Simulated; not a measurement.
CaF$_{2}$:
```cif
data_CaF2
_chemical_formula_sum 'Ca1 F2'
_space_group_name_H-M_alt 'P 1'
_space_group_IT_number 1
_cell_length_a 3.83309
_cell_length_b 3.83309
_cell_length_c 3.83309
_cell_angle_alpha 60.000
_cell_angle_beta 60.000
_cell_angle_gamma 60.000
loop_
_space_group_symop_operation_xyz
  'x, y, z'
loop_
_atom_site_label
_atom_site_type_symbol
_atom_site_fract_x
_atom_site_fract_y
_atom_site_fract_z
_atom_site_occupancy
Ca1 Ca 0.00000 0.00000 0.00000 1
F1 F 0.75000 0.75000 0.75000 1
F2 F 0.25000 0.25000 0.25000 1
```

A property workflow with PBEsol in a plane-wave PAW code, all on one shared machine, so costs are rough. They are CPU times relative to one bare SCF run on the 9×9×9 mesh.

| step | k-mesh, cutoff | relative cost |
|---|---|---|
| first relaxation (coarse mesh) | 8×8×8, 420 eV | [?] |
| final relaxation | 9×9×9, 420 eV | 2 |
| SCF, bands and DOS | 9×9×9, 420 eV | [?] |
| effective masses | 9×9×9, 420 eV | [?] |
| HSE06 SCF and levels | 7×7×7, 420 eV | 60 |
| six volumes for the equation of state | 9×9×9, 420 eV | 6 |

Q: Estimate the withheld costs.

A: 
- first relaxation (coarse mesh), relative cost: 5
- effective masses, relative cost: 2
- SCF, bands and DOS, relative cost: 6

What the dearer levels buy for the gap (measured 11.80 eV: indirect; temperature not stated; as given in E. Cadelano, G. Cappellini, The European Physical Journal B (2011), arXiv:1107.5962):

```
level   k-mesh, cutoff  gap (eV)  cost per irreducible k-point (with the extra band points)  miss (eV)
------  --------------  --------  ---------------------------------------------------------  ---------
PBEsol   9×9×9, 420 eV      7.25                                                          1      -4.55
HSE06    7×7×7, 420 eV      9.52                                                        100      -2.28
```

The cheapest level within 30 % of the measured gap is HSE06.

Space group Fm-3m (fluorite). The cell was relaxed with PBEsol under the symmetry of its start.

Potentials: the later of the program's two PAW sets.
